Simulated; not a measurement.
Data:

Mg$_{2}$Sn:
```
CELL_PARAMETERS angstrom
      0.00000     3.33176     3.33176
      3.33176     0.00000     3.33176
      3.33176     3.33176     0.00000
ATOMIC_POSITIONS crystal
  Sn 0.00000 0.00000 0.00000
  Mg 0.25000 0.25000 0.25000
  Mg 0.75000 0.75000 0.75000
```

This is the LDA-relaxed structure.

### Question
All from the unnamed program at the LDA level (PAW), unless another level is named. Predict the highest zone-centre frequency.

### Answer
220 cm⁻¹.

### Question
Give the Hill bulk and shear moduli.

### Answer
46.6 and 29.7 GPa.

Space group Fm-3m (fluorite or antifluorite type). Symmetry was held in the LDA relaxation; of distortions, only those at the zone centre were tested. The volume moved by -16 % from the start of the relaxation. The measured gap is 0.36 eV (indirect, Γ–X; temperature not stated; as given in Byungki Ryu, Sungjin Park, Eun-Ae Choi et al., Journal of the Korean Physical Society (2019), arXiv:1905.06140), which this level misses. As this level gives no gap, shear constants depend on the k-mesh and smearing (Fermi–Dirac, 0.1 eV here). As this level gives no gap, phonon frequencies hold no LO–TO term and depend on the k-mesh and smearing (Fermi–Dirac, 0.1 eV here). Spin–orbit coupling is left out wherever it is not named.

Potentials: the later of the program's two PAW sets.
